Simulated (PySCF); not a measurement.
# BLYP/aug-cc-pVTZ run of PN (phosphorus nitride)

Aim: the vertical ionisation energy of PN (phosphorus nitride) at BLYP/aug-cc-pVTZ, from 2 runs. The job is set up through a Python script.

The results are computed with PySCF 2.14.0.

4 further runs of the same task are left out: 4 set aside as unsound or not needed. Runs told in other sessions of the task aren't counted.

**Experimental background.**

From NIST CCCBDB, for the gas: dipole moment 2.75 D.

The results are compared with them further down.

## 1. The system as given

The species is PN (2 atoms), meant as a singlet with charge 0. SMILES: `N#P`. Geometry: the measured bond length.

Bond lengths: N1–P2 1.491 Å.

## 2. The energy at BLYP/aug-cc-pVTZ

Contents of input.py:

```python
from pyscf import gto, dft

mol = gto.Mole()
mol.atom = '''
N    0.000000   0.000000   0.000000
P    0.000000   0.000000   1.490866
'''
mol.max_memory = 1860
mol.verbose = 4
mol.basis = 'aug-cc-pvtz'
mol.build()

myscf = dft.RKS(mol, xc='blyp')
myscf.conv_tol = 1e-10
myscf.grids.level = 5
myscf.kernel()
if not myscf.converged:
    myscf = myscf.newton().run(myscf.mo_coeff, myscf.mo_occ)

e_final = myscf.e_tot
print('E(%s) = %.9f' % ('BLYP', e_final))
```

Launch:

```sh
$ OMP_NUM_THREADS=1 python input.py
```

The log of the run:

```text
PySCF version 2.14.0

[INPUT] num. atoms = 2
[INPUT] num. electrons = 22
[INPUT] charge = 0
[INPUT] spin (= nelec alpha-beta = 2S) = 0
[INPUT] symmetry False subgroup None
[INPUT] Mole.unit = angstrom
[INPUT] Symbol           X                Y                Z      unit          X                Y                Z       unit  Magmom
[INPUT]  1 N      0.000000000000   0.000000000000   0.000000000000 AA    0.000000000000   0.000000000000   0.000000000000 Bohr   0.0
[INPUT]  2 P      0.000000000000   0.000000000000   1.490866000000 AA    0.000000000000   0.000000000000   2.817328428426 Bohr   0.0

nuclear repulsion = 37.2693502612576
number of shells = 26
number of NR pGTOs = 133
number of NR cGTOs = 96
basis = aug-cc-pvtz
ecp = {}

[... 57 lines left out ...]
converged SCF energy = -396.10410332249
E(BLYP) = -396.104103322
```

Wall time 6 s (1 thread of Arm Neoverse V2, shared host); peak memory 0.44 GiB.

## 3. The doublet cation, same level

Contents of calc.py:

```python
from pyscf import gto, dft

mol = gto.M(
    atom=[
    ('N', (0.000000, 0.000000, 0.000000)),
    ('P', (0.000000, 0.000000, 1.490866)),
],
    max_memory=1860,
    charge=1,
    verbose=3,
    basis='aug-cc-pvtz',
    spin=1,
)

ks = dft.UKS(mol, xc='blyp')
ks.conv_tol = 1e-10
ks.grids.level = 5
ks.kernel()
if not ks.converged:
    ks = ks.newton().run(ks.mo_coeff, ks.mo_occ)

etot = ks.e_tot
print('Final energy', etot)
```

Launch:

```sh
$ OMP_NUM_THREADS=1 python calc.py
```

The log of the run:

```text
converged SCF energy = -395.675623526819  <S^2> = 0.76338282  2S+1 = 2.0133383
Final energy -395.67562352681944
```

Wall time 11 s (1 thread of Arm Neoverse V2, shared host); peak memory 0.46 GiB.

## 4. Outcome

At BLYP/aug-cc-pVTZ:

| quantity | value |
| --- | --- |
| singlet PN: total energy | -396.10410 Eh |
| singlet PN: dipole moment | 2.74 D |
| singlet PN: HOMO energy | -7.67 eV |
| singlet PN: LUMO energy | -3.25 eV |
| singlet PN: HOMO–LUMO gap | 4.41 eV |
| doublet cation: total energy | -395.67562 Eh |
| doublet cation: HOMO energy (highest over α and β) | -16.52 eV |
| doublet cation: LUMO energy (lowest over α and β) | -15.67 eV |
| doublet cation: ⟨S²⟩ | 0.763 |
| vertical ionisation energy (to the doublet cation) | 11.660 eV |

In words: The vertical ionisation energy comes to 11.66 eV (269 kcal/mol). −ε(HOMO) before ionisation, 7.67 eV, is 3.99 eV below this ionisation energy. At BLYP/aug-cc-pVTZ: Experiment gives 2.75 D for the dipole moment (NIST CCCBDB), so the computed value is 0.01 D (0.5 %) too low.
